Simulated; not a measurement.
# SiPN (singlet): correlated methods under varied settings at a displaced geometry (v2)

Aim: run SiPN (singlet) at one geometry under a spread of methods and options, and see what each costs and gives.

Computed with an electronic-structure code, Gaussian basis. Level: the settings change from run to run.

25 further runs of the same task are left out: 8 for a known fault of the program, 8 that didn't finish, 9 set aside as unsound or not needed.

**1. What is computed**

The geometry is a PBE0/def2-TZVP stationary point (not a proven minimum) with its atoms shifted at random (size 0.100 Å).

3 atoms, charge 0, spin multiplicity 1.

Atoms are counted from 1 here; the program's logs count them from 0.

Bond lengths: P1–N2 1.563 Å, N2–Si3 1.642 Å. Angles: P1–N2–Si3 171.2°.

**2. BCCD(T) on RHF/def2-SVP**

in.yaml

```yaml
crystal:
  periodic: [false, false, false]
  atoms:
    - {symbol: P, position_ang: [0.084376, 0.005225, 1.583198]}
    - {symbol: N, position_ang: [-0.080498, 0.013599, 0.028491]}
    - {symbol: Si, position_ang: [-0.003878, -0.018825, -1.611689]}
basis:
  gaussian: {orbitals: def2-SVP, fitting: {mean_field: def2-universal-jkfit}}
magnetization: {spin_polarized: false}
hamiltonian: {pseudopotentials: {relativity: scalar}}
correlation: {method: bccd_t, electrons: outside_noble_gas}
```

The run is started by

```bash
$ dft run in.yaml --threads 1 --pin off --events-out ev --progress --plain --max-ram 2393MiB
```

The log of the run (excerpt; [...] marks lines left out):

```text
Functional definition: HF
  name "HF"
  cite "Fock, Z. Phys. 61, 126 (1930) doi:10.1007/BF01340294"
  parent pbe
[...]
333 factors; integrals over basis functions are off by at most 7.2e-2 eV
[...]
mean field -18642.26352618 eV, -685.0905484070 hartree, gradient 1.6e-6 eV, S^2 0.000000; 8 other end points of the search recorded, 0 dependent functions left out; unrestricted orbitals would lower it
[...]
determinant -18642.26352618 eV, -685.0905484070 hartree, with singles and doubles -18652.26113191 eV, -685.4579536410 hartree
determinant -18642.24275505 eV, -685.0897850820 hartree, with singles and doubles -18652.24065624 eV, -685.4572011740 hartree
determinant -18642.26352618 eV, -685.0905484070 hartree, with singles and doubles -18652.26346062 eV, -685.4580392195 hartree
determinant -18642.24275505 eV, -685.0897850820 hartree, with singles and doubles -18652.24321951 eV, -685.4572953725 hartree
unrestricted determinant -18643.39585404 eV, -685.1321606885 hartree, S^2 1.1692
11 core orbitals not correlated: weight in the atoms' cores, before any rotation towards them, 1.000 or more for the frozen orbitals, at most 0.000 for the correlated occupied ones
reference -18642.26352618 eV, -685.0905484070 hartree; 7, 7 occupied and 32, 32 virtual orbitals, 333 factors
second order -9.29179446 eV of doubles, -0.00000000 eV of singles
cycle   1  -9.94089343 eV  change    5.9e-2 eV  update   2.9e-2
[...]
cycle  11  -9.95843732 eV  change    2.4e-6 eV  update   1.4e-5
perturbative correction -0.60547069 eV, -0.0222506376 hartree
Total energy: -18652.82743419 eV, -685.4787648658 hartree
Relativity: scalar
```

It took 6.5 s on 1 thread of Intel Xeon 6975P-C, shared host.

From the report: correlation -10.5639 eV; largest double amplitude 0.15.

**3. HF/cc-pVDZ**

in.yaml

```yaml
crystal:
  periodic: [false, false, false]
  atoms:
    - {symbol: P, position_ang: [0.084376, 0.005225, 1.583198]}
    - {symbol: N, position_ang: [-0.080498, 0.013599, 0.028491]}
    - {symbol: Si, position_ang: [-0.003878, -0.018825, -1.611689]}
basis:
  gaussian: {orbitals: cc-pVDZ}
magnetization: {spin_polarized: false}
hamiltonian: {xc: hf, pseudopotentials: {relativity: none}}
scf: {lower_state_search: off}
output: {forces: true, orbitals: {seedname: orbitals}}
```

Same command.

The log of the run (excerpt; [...] marks lines left out):

```text
Functional definition: HF
  name "HF"
  cite "Fock, Z. Phys. 61, 126 (1930) doi:10.1007/BF01340294"
  parent pbe
[...]
513 factors; integrals over basis functions are off by at most 9.1e-4 eV
[...]
mean field -18613.42812613 eV, -684.0308670004 hartree, gradient 6.0e-6 eV, S^2 0.000000; 0 other end points of the search recorded, 0 dependent functions left out
[...]
reference -18613.42812613 eV, -684.0308670004 hartree; 18, 18 occupied and 32, 32 virtual orbitals, 513 factors
Total energy: -18613.42812613 eV, -684.0308670004 hartree
Atom 0 at     0.084376     0.005225     1.583198 Å, force     0.024103     0.011458     1.277453 eV/Å
Atom 1 at    -0.080498     0.013599     0.028491 Å, force     0.141670    -0.054319    -2.566281 eV/Å
Atom 2 at    -0.003878    -0.018825    -1.611689 Å, force    -0.165772     0.042861     1.288829 eV/Å
Dipole moment:     0.025086    -0.007579    -0.285512 e Å
Checks for a lower state left out: stability, starts, cluster_reference, orbital_swaps, neighbouring_geometries, increment
```

Wall time 0.33 s (1 thread of Intel Xeon 6975P-C, shared host).

**4. BCCD(T) on UHF/6-31G**

in.yaml

```yaml
crystal:
  periodic: [false, false, false]
  atoms:
    - {symbol: P, position_ang: [0.084376, 0.005225, 1.583198]}
    - {symbol: N, position_ang: [-0.080498, 0.013599, 0.028491]}
    - {symbol: Si, position_ang: [-0.003878, -0.018825, -1.611689]}
basis:
  gaussian: {orbitals: 6-31G}
magnetization: {spin_polarized: true, initial_magnetization: 0}
correlation: {method: bccd_t, electrons: valence}
scf: {omitted_lower_state_checks: [cluster_reference]}
```

The command is unchanged.

The log of the run (excerpt; [...] marks lines left out):

```text
Functional definition: HF
  name "HF"
  cite "Fock, Z. Phys. 61, 126 (1930) doi:10.1007/BF01340294"
  parent pbe
[...]
412 factors; integrals over basis functions are off by at most 8.9e-5 eV
[...]
mean field -18611.35942657 eV, -683.9548436938 hartree, gradient 5.4e-10 eV, S^2 1.148582; 24 other end points of the search recorded, 0 dependent functions left out
11 core orbitals not correlated: weight in the atoms' cores, before any rotation towards them, 1.000 or more for the frozen orbitals, at most 0.000 for the correlated occupied ones
reference -18611.35942657 eV, -683.9548436938 hartree; 7, 7 occupied and 17, 17 virtual orbitals, 412 factors
second order -5.11908214 eV of doubles, -0.00000000 eV of singles
cycle   1  -5.21213163 eV  change   -9.3e-2 eV  update   1.3e-1
[...]
cycle  21  -5.89631735 eV  change    1.9e-7 eV  update   4.5e-6
perturbative correction -0.40340468 eV, -0.0148248484 hartree
WARN: the results are in doubt because among natural orbitals full CI differs from the method by +0.630 eV
Total energy: -18617.65914859 eV, -684.1863542081 hartree
In doubt: among natural orbitals full CI differs from the method by +0.630 eV
Checks for a lower state left out: cluster_reference
```

It took 3.2 s on 1 thread of Intel Xeon 6975P-C, shared host.

From the report: ⟨S²⟩ of the determinant 1.149 (pure singlet: 0.00); correlation -6.2997 eV; largest double amplitude 0.28. The determinant is far from a pure spin state, so its energy mixes those of several spin states (harmless only where they are near-degenerate, as at dissociation). The program marks this result as in doubt; its last lines say why.

**5. CISD/6-31++G****

in.yaml

```yaml
crystal:
  periodic: [false, false, false]
  atoms:
    - {symbol: P, position_ang: [0.084376, 0.005225, 1.583198]}
    - {symbol: N, position_ang: [-0.080498, 0.013599, 0.028491]}
    - {symbol: Si, position_ang: [-0.003878, -0.018825, -1.611689]}
basis:
  gaussian: {orbitals: "6-31++G**"}
correlation: {active_space: {ras: {orbitals: [7, 0, 47], electrons: 14, max_holes: 2, max_particles: 2}, fixed_orbitals: true}}
```

Same command.

The log of the run (excerpt; [...] marks lines left out):

```text
Functional definition: HF
  name "HF"
  cite "Fock, Z. Phys. 61, 126 (1930) doi:10.1007/BF01340294"
  parent pbe
[...]
560 factors; integrals over basis functions are off by at most 1.1e-3 eV
[...]
mean field -18612.76151298 eV, -684.0063694190 hartree, gradient 2.5e-6 eV, S^2 0.000000; 8 other end points of the search recorded, 0 dependent functions left out
reference -18612.76151298 eV, -684.0063694190 hartree; 18, 18 occupied and 47, 47 virtual orbitals, 560 factors
state -18621.47092170 eV, -684.3264342862 hartree
Total energy: -18621.47092170 eV, -684.3264342862 hartree
```

Wall time 2.8 s (1 thread of Intel Xeon 6975P-C, shared host).

From the report: 79,396 determinants.

**6. HF/def2-mTZVP**

in.yaml

```yaml
crystal:
  periodic: [false, false, false]
  atoms:
    - {symbol: P, position_ang: [0.084376, 0.005225, 1.583198]}
    - {symbol: N, position_ang: [-0.080498, 0.013599, 0.028491]}
    - {symbol: Si, position_ang: [-0.003878, -0.018825, -1.611689]}
basis:
  gaussian: {orbitals: def2-mTZVP}
magnetization: {spin_polarized: false}
hamiltonian: {xc: hf}
scf: {lower_state_search: off}
output: {orbitals: {seedname: orbitals}}
```

Launched as before.

The log of the run:

```text
Functional definition: HF
  name "HF"
  cite "Fock, Z. Phys. 61, 126 (1930) doi:10.1007/BF01340294"
  parent pbe
  exchange = exact_x
  correlation = 0
these checks for a lower state are left out or cut short: stability, starts, cluster_reference, orbital_swaps, neighbouring_geometries, increment
511 factors; integrals over basis functions are off by at most 1.2e-3 eV
mean field evaluation 1: about -18611.4235 eV, gradient 3.4e1 eV
mean field evaluation 2: about -18611.4277 eV, gradient 3.4e1 eV
mean field evaluation 4: about -18614.1257 eV, gradient 3.0e0 eV
mean field evaluation 8: about -18614.1732 eV, gradient 2.7e-1 eV
mean field evaluation 16: about -18614.1741 eV, gradient 1.9e-6 eV
mean field -18614.17407764 eV, -684.0582802130 hartree, gradient 1.9e-6 eV, S^2 0.000000; 0 other end points of the search recorded, 0 dependent functions left out
reference -18614.17407764 eV, -684.0582802130 hartree; 18, 18 occupied and 45, 45 virtual orbitals, 511 factors
Total energy: -18614.17407764 eV, -684.0582802130 hartree
Checks for a lower state left out: stability, starts, cluster_reference, orbital_swaps, neighbouring_geometries, increment
```

Wall time 0.24 s (1 thread of Intel Xeon 6975P-C, shared host).

**7. BCCD on RHF/cc-pVDZ**

Changes to in.yaml since step 6:

```diff
@@ -7,6 +7,5 @@
 basis:
-  gaussian: {orbitals: def2-mTZVP}
+  gaussian: {orbitals: cc-pVDZ}
 magnetization: {spin_polarized: false}
-hamiltonian: {xc: hf}
-scf: {lower_state_search: off}
-output: {orbitals: {seedname: orbitals}}
+correlation: {method: bccd, electrons: valence, diis_vectors: 1}
+output: {forces: true}
```

Same command.

The log of the run (excerpt; [...] marks lines left out):

```text
Functional definition: HF
  name "HF"
  cite "Fock, Z. Phys. 61, 126 (1930) doi:10.1007/BF01340294"
  parent pbe
[...]
513 factors; integrals over basis functions are off by at most 9.1e-4 eV
[...]
mean field -18613.42812613 eV, -684.0308670004 hartree, gradient 6.0e-6 eV, S^2 0.000000; 8 other end points of the search recorded, 0 dependent functions left out; unrestricted orbitals would lower it
[...]
determinant -18613.42812613 eV, -684.0308670004 hartree, with singles and doubles -18623.54953054 eV, -684.4028217521 hartree
determinant -18613.40691546 eV, -684.0300875227 hartree, with singles and doubles -18623.52834217 eV, -684.4020430939 hartree
determinant -18613.42812613 eV, -684.0308670004 hartree, with singles and doubles -18623.55155874 eV, -684.4028962870 hartree
determinant -18613.40691546 eV, -684.0300875227 hartree, with singles and doubles -18623.53059643 eV, -684.4021259363 hartree
unrestricted determinant -18614.55696129 eV, -684.0723509277 hartree, S^2 1.1765
11 core orbitals not correlated: weight in the atoms' cores, before any rotation towards them, 1.000 or more for the frozen orbitals, at most 0.000 for the correlated occupied ones
reference -18613.42812613 eV, -684.0308670004 hartree; 7, 7 occupied and 32, 32 virtual orbitals, 513 factors
second order -9.44129796 eV of doubles, -0.00000000 eV of singles
cycle   1  -10.06740345 eV  change    5.6e-2 eV  update   2.8e-2
[...]
cycle  16  -10.08483866 eV  change    1.5e-9 eV  update   1.0e-8
WARN: the results are in doubt because among natural orbitals full CI differs from the method by -0.091 eV
[...]
Total energy: -18623.51296478 eV, -684.4014779853 hartree
Atom 0 at     0.084376     0.005225     1.583198 Å, force     0.058706     0.009136     1.556991 eV/Å
Atom 1 at    -0.080498     0.013599     0.028491 Å, force    -0.002269    -0.006944    -0.605925 eV/Å
Atom 2 at    -0.003878    -0.018825    -1.611689 Å, force    -0.056437    -0.002192    -0.951066 eV/Å
Dipole moment:     0.019170    -0.003903    -0.061779 e Å
In doubt: among natural orbitals full CI differs from the method by -0.091 eV
```

Wall time 8.5 s (1 thread of Intel Xeon 6975P-C, shared host).

From the report: correlation -10.0848 eV; largest double amplitude 0.15. Mind the lines of doubt at the end of the log.

**8. CASSCF(8,5)/cc-pVDZ**

Changes to in.yaml since step 7:

```diff
@@ -8,4 +8,3 @@
   gaussian: {orbitals: cc-pVDZ}
-magnetization: {spin_polarized: false}
-correlation: {method: bccd, electrons: valence, diis_vectors: 1}
-output: {forces: true}
+hamiltonian: {pseudopotentials: {relativity: none}}
+correlation: {active_space: {window: {electrons: 8, orbitals: 5}}}
```

Launched as before.

The log of the run (excerpt; [...] marks lines left out):

```text
Functional definition: HF
  name "HF"
  cite "Fock, Z. Phys. 61, 126 (1930) doi:10.1007/BF01340294"
  parent pbe
[...]
513 factors; integrals over basis functions are off by at most 9.1e-4 eV
[...]
mean field -18613.42812613 eV, -684.0308670004 hartree, gradient 6.0e-6 eV, S^2 0.000000; 8 other end points of the search recorded, 0 dependent functions left out
reference -18613.42812613 eV, -684.0308670004 hartree; 18, 18 occupied and 32, 32 virtual orbitals, 513 factors
state -18614.23682328 eV, -684.0605860727 hartree
Total energy: -18614.23682328 eV, -684.0605860727 hartree
```

Wall time 2 s (1 thread of Intel Xeon 6975P-C, shared host).

From the report: 25 determinants; active occupations 2.00, 2.00, 1.99, 1.89, 0.12.

**9. BCCD/cc-pVDZ**

Changes to in.yaml since step 8:

```diff
@@ -8,3 +8,6 @@
   gaussian: {orbitals: cc-pVDZ}
-hamiltonian: {pseudopotentials: {relativity: none}}
-correlation: {active_space: {window: {electrons: 8, orbitals: 5}}}
+magnetization: {spin_polarized: false}
+hamiltonian: {xc: {name: PBE}}
+correlation: {method: bccd, electrons: valence}
+accuracy: high
+scf: {lower_state_search: full}
```

Launched as before.

The log of the run (excerpt; [...] marks lines left out):

```text
Functional definition: PBE
  name "PBE"
  cite "Perdew, Burke & Ernzerhof, Phys. Rev. Lett. 77, 3865 (1996) doi:10.1103/PhysRevLett.77.3865"
  parent pbe
[...]
1006 factors; integrals over basis functions are off by at most 3.6e-9 eV
[...]
mean field -18644.04999853 eV, -685.1562000549 hartree, gradient 1.3e-8 eV, S^2 0.000000; 6 other end points of the search recorded, 0 dependent functions left out; unrestricted orbitals would lower it
[...]
unrestricted determinant -18614.55708985 eV, -684.0723556521 hartree, S^2 1.1766
11 core orbitals not correlated: weight in the atoms' cores, before any rotation towards them, 1.000 or more for the frozen orbitals, at most 0.000 for the correlated occupied ones
reference -18612.61555330 eV, -684.0010055000 hartree; 7, 7 occupied and 32, 32 virtual orbitals, 1006 factors
second order -10.38817022 eV of doubles, -0.44707218 eV of singles
cycle   1  -10.05396362 eV  change    7.7e-1 eV  update   1.5e-1
[...]
cycle  32  -10.74261240 eV  change  -4.9e-10 eV  update  9.4e-10
WARN: the results are in doubt because among natural orbitals full CI differs from the method by -0.102 eV
Total energy: -18623.35816571 eV, -684.3957892242 hartree
In doubt: among natural orbitals full CI differs from the method by -0.102 eV
```

Run time: 12 s. Hardware: 1 thread of Intel Xeon 6975P-C, shared host.

From the report: correlation -10.7426 eV; largest double amplitude 0.15. The program marks this result as in doubt; its last lines say why.

**10. CCSD on UHF/def2-SVPD**

in.yaml

```yaml
crystal:
  periodic: [false, false, false]
  atoms:
    - {symbol: P, position_ang: [0.084376, 0.005225, 1.583198]}
    - {symbol: N, position_ang: [-0.080498, 0.013599, 0.028491]}
    - {symbol: Si, position_ang: [-0.003878, -0.018825, -1.611689]}
basis:
  gaussian: {orbitals: def2-SVPD}
magnetization: {spin_polarized: true, initial_magnetization: 0}
correlation: {method: ccsd, electrons: outside_noble_gas}
accuracy: high
```

Same command.

The log of the run (excerpt; [...] marks lines left out):

```text
Functional definition: HF
  name "HF"
  cite "Fock, Z. Phys. 61, 126 (1930) doi:10.1007/BF01340294"
  parent pbe
[...]
1175 factors; integrals over basis functions are off by at most 3.9e-9 eV
[...]
mean field -18608.07144893 eV, -683.8340127444 hartree, gradient 2.5e-8 eV, S^2 1.180010; 28 other end points of the search recorded, 0 dependent functions left out
determinant -18608.07144893 eV, -683.8340127444 hartree, with singles and doubles -18617.95778873 eV, -684.1973290309 hartree
determinant -18608.06063649 eV, -683.8336153946 hartree, with singles and doubles -18617.95750213 eV, -684.1973184983 hartree
determinant -18608.04033540 eV, -683.8328693433 hartree, with singles and doubles -18617.98159152 eV, -684.1982037671 hartree
determinant -18607.26009679 eV, -683.8041961032 hartree, with singles and doubles -18617.34320580 eV, -684.1747435246 hartree
[...]
determinant -18608.06063649 eV, -683.8336153946 hartree, with singles and doubles -18617.97425108 eV, -684.1979340111 hartree
determinant -18608.04033540 eV, -683.8328693433 hartree, with singles and doubles -18617.98862969 eV, -684.1984624150 hartree
determinant -18606.90339910 eV, -683.7910877050 hartree, with singles and doubles -18617.45221690 eV, -684.1787496089 hartree
[...]
11 core orbitals not correlated: weight in the atoms' cores, before any rotation towards them, 1.000 or more for the frozen orbitals, at most 0.000 for the correlated occupied ones
reference -18608.04033540 eV, -683.8328693434 hartree; 7, 7 occupied and 50, 50 virtual orbitals, 1175 factors
second order -9.15546193 eV of doubles, -0.00000000 eV of singles
cycle   1  -9.94829217 eV  change    2.1e-6 eV  update   5.9e-6
[...]
cycle  18  -9.94828568 eV  change   6.6e-10 eV  update  7.8e-10
WARN: the results are in doubt because among natural orbitals full CI differs from the method by +0.535 eV
Total energy: -18617.98862109 eV, -684.1984620989 hartree
In doubt: among natural orbitals full CI differs from the method by +0.535 eV
```

Wall time 52 s (1 thread of Intel Xeon 6975P-C, shared host); peak memory 0.35 GiB.

From the report: ⟨S²⟩ of the determinant 1.112 (pure singlet: 0.00); correlation -9.9483 eV; T1 0.036; largest double amplitude 0.10. The determinant is far from a pure spin state, so its energy mixes those of several spin states (harmless only where they are near-degenerate, as at dissociation). Mind the lines of doubt at the end of the log.

**11. All runs side by side**

 † marks a result that the program doubts.

```tsv
level	correlated	functions	energy (eV)	time
BCCD(T) on RHF/def2-SVP (relativity set)	outside noble gas	50	-18652.8274	6.5 s
HF/cc-pVDZ		50	-18613.4281	0.33 s
BCCD(T) on UHF/6-31G †	valence	35	-18617.6591	3.2 s
CISD/6-31++G**	outside noble gas	65	-18621.4709	2.8 s
HF/def2-mTZVP		63	-18614.1741	0.24 s
BCCD on RHF/cc-pVDZ †	valence	50	-18623.5130	8.5 s
CASSCF(8,5)/cc-pVDZ		50	-18614.2368	2 s
BCCD/cc-pVDZ (on PBE orbitals) †	valence	50	-18623.3582	12 s
CCSD on UHF/def2-SVPD †	outside noble gas	68	-18617.9886	52 s
```

**12. What came out**

| quantity | value |
| --- | --- |
| runs | 9 |
| quickest | HF/def2-mTZVP, 0.24 s |
| slowest | CCSD on UHF/def2-SVPD †, 52 s |

What this shows: Total energies in different bases, with other cores or another treatment of relativity can't be set against each other. CCSD on UHF/def2-SVPD † took 215 times as long as HF/def2-mTZVP; the jobs differ in more than the method.
